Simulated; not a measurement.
# Rhenium, hcp under LDA: how the cold (Marzari-Vanderbilt) smearing moves the result

Aim: find which cold (Marzari-Vanderbilt) smearing width is enough for energy and pressure. The geometry was relaxed under LDA beforehand and stays fixed; 7 values are run, from 0.01 to 1.0 eV. Wanted are the values from which on the energy stays within 10 and 1 meV/atom, and the pressure within 0.5 GPa, of the narrowest run. Within the series other settings stay, but some runs also write fields, which adds to their time. Spin polarisation is left out.

Computed with an electronic-structure code (DFT LDA, plane waves with PAW, scalar-relativistic, unless a step says otherwise).

**1. The starting structure**

It takes space group P6_3/mmc (No. 194, hexagonal). Conventional cell: a = 2.739 Å, b = 2.739 Å, c = 4.412 Å, α = 90.00°, β = 90.00°, γ = 120.00°. Around Re (site symmetry -6m2) lie 12 Re at 2.71 to 2.74 Å.

As a file:

```
Re
1.0
     2.73919    0.00000    0.00000
    -1.36959    2.37221    0.00000
     0.00000    0.00000    4.41187
Re
2
Direct
  0.33333 0.66667 0.25000
  0.66667 0.33333 0.75000
```

**2. Run at 0.01 eV**

The run at 0.01 eV.

File input.yaml:

```yaml
crystal:
  lattice:
    - [2.7391880258, 0.0, 0.0]
    - [-1.3695940129, 2.3722064161, 0.0]
    - [0.0, 0.0, 4.4118668232]
  atoms:
    - { symbol: Re, position: [0.3333333333, 0.6666666667, 0.25] }
    - { symbol: Re, position: [0.6666666667, 0.3333333333, 0.75] }
hamiltonian:
  xc: lda
  pseudopotentials:
    kind: paw
    paw:
      Re: "pseudopotentials/Re.paw"
basis:
  ecutwfc: 420
  fft_grid_basis: typed
kpoints:
  mp_grid: { grid: [13, 13, 7], shift: [0, 0, 0] }
magnetization:
  spin_polarized: false
scf:
  occupations: { method: cold, width: 0.01 }
  lower_state_search: "off"
output:
  stress: true
  write_density: true
  write_potential: true
  elf: true
  volumetric_format: npy
```

The run is started by

```bash
$ dft run input.yaml --threads 2 --pin off --max-ram 5120MiB --backend cpu --events-out ev --progress --plain --runs-dir out
```

**3. Run at 0.03 eV**

The run at 0.03 eV.

input.yaml: that of step 2 with these lines changed.

```diff
@@ -22,3 +22,3 @@
 scf:
-  occupations: { method: cold, width: 0.01 }
+  occupations: { method: cold, width: 0.03 }
   lower_state_search: "off"
@@ -26,5 +26 @@
   stress: true
-  write_density: true
-  write_potential: true
-  elf: true
-  volumetric_format: npy
```

**4. Run at 0.1 eV**

The run at 0.1 eV.

input.yaml: that of step 3 with these lines changed.

```diff
@@ -22,3 +22,3 @@
 scf:
-  occupations: { method: cold, width: 0.03 }
+  occupations: { method: cold, width: 0.1 }
   lower_state_search: "off"
```

**5. Run at 0.2 eV**

The run at 0.2 eV.

input.yaml: that of step 4 with these lines changed.

```diff
@@ -22,3 +22,3 @@
 scf:
-  occupations: { method: cold, width: 0.1 }
+  occupations: { method: cold, width: 0.2 }
   lower_state_search: "off"
@@ -26 +26,5 @@
   stress: true
+  write_density: true
+  write_potential: true
+  elf: true
+  volumetric_format: npy
```

**6. Run at 0.3 eV**

The run at 0.3 eV.

input.yaml: that of step 5 with these lines changed.

```diff
@@ -22,3 +22,3 @@
 scf:
-  occupations: { method: cold, width: 0.2 }
+  occupations: { method: cold, width: 0.3 }
   lower_state_search: "off"
```

**7. Run at 0.6 eV**

The run at 0.6 eV.

input.yaml: that of step 6 with these lines changed.

```diff
@@ -22,3 +22,3 @@
 scf:
-  occupations: { method: cold, width: 0.3 }
+  occupations: { method: cold, width: 0.6 }
   lower_state_search: "off"
@@ -26,5 +26 @@
   stress: true
-  write_density: true
-  write_potential: true
-  elf: true
-  volumetric_format: npy
```

**8. Run at 1.0 eV**

The run at 1.0 eV.

input.yaml: that of step 7 with these lines changed.

```diff
@@ -22,3 +22,3 @@
 scf:
-  occupations: { method: cold, width: 0.6 }
+  occupations: { method: cold, width: 1.0 }
   lower_state_search: "off"
@@ -26 +26,5 @@
   stress: true
+  write_density: true
+  write_potential: true
+  elf: true
+  volumetric_format: npy
```

(Steps that only read results are left out.)

**Question.** What will these runs give?

**Answer**, as computed:

| quantity | value |
| --- | --- |
| E(σ → 0) stays within 10 meV/atom of 0.01 eV | up to 0.6 eV |
| E(σ → 0) stays within 1 meV/atom | up to 0.3 eV |
| pressure stays within 0.5 GPa | up to 0.6 eV |
| pressure at 0.01 eV | -0.34 GPa |
| energy of a separate run on a finer mesh (22×22×12) | +0.9 meV/atom from 0.01 eV |

**Reading.** The far end, 1.0 eV, lies +18.0 meV/atom and -0.7 GPa from the yardstick. The free energy F moves by +49.1 meV/atom over the range, and the estimate for σ → 0 by +18.0. This scheme cancels the term in the square of the width, so F moves little up to 0.2 eV. The mesh (13×13×7) is fixed, so the narrowest widths carry a k-point error of their own. The yardstick itself is unsettled by 0.9 meV/atom against the finer mesh, so the thresholds above hold only within this series, and wider smearing, which averages over more states, can land nearer the fine-mesh value than the narrowest does.

**Sources of the measured values.**

Rhenium (hcp, $P6_3/mmc$): measured values

The ambient volume is $14.733$ Å$^3$ per atom, an X-ray value quoted from earlier work [1]. Thermal expansion and zero-point motion make it larger than the static volume, by roughly half a percent.

Photoemission with Mg K$\alpha$ radiation on elemental Re puts the $4f_{7/2}$ and $4f_{5/2}$ levels at binding energies of $39.8$ and $42.2$ eV, a spin-orbit splitting of $2.4$ eV [3]. The $4f_{7/2}$ energy is roughly half an electronvolt below the usual value for the metal. Core-hole relaxation affects both binding energies but largely cancels in the splitting, which is the better quantity to compare with ground-state eigenvalues.

Room-temperature diffraction in a diamond anvil cell to $414$ GPa, without a pressure medium and on a platinum pressure scale, gives $K_0 = 374 \pm 17$ GPa and $K_0' = 4.5 \pm 0.2$ [1]. These come from a Vinet fit with the ambient volume fixed at the value above, and are best compared as a pair.

In commercial powder at room temperature, the fitted centre of the $L_3$ white line is $10538.2 \pm 0.1$ eV, on an energy scale calibrated with elemental Re [2]. It marks the peak, not the absorption onset.

Magnetisation of unannealed powder shows type-I superconductivity at $2.5$ K [4]. This is doubtful as an intrinsic value: well-annealed rhenium usually gives about $1.7$ K, and the transition varies with preparation and shear strain [4].

Sources

[1] "Exploring toroidal anvil profiles for larger sample volumes above 4 Mbar" (2024, doi:10.1038/s41598-024-61861-2)
[2] "Spin-Orbit Coupling in Iridium-Based 5d Compounds Probed by X-ray Absorption Spectroscopy" (2012, arXiv:1205.6540)
[3] "Electronic structure of the Mo$_{1-x}$Re$_x$ alloys studied through resonant photoemission spectroscopy" (2018, arXiv:1801.05087)
[4] "Emergent superconductivity by Re doping in type -II Weyl semimetal NiTe2" (2020, arXiv:2009.08690)
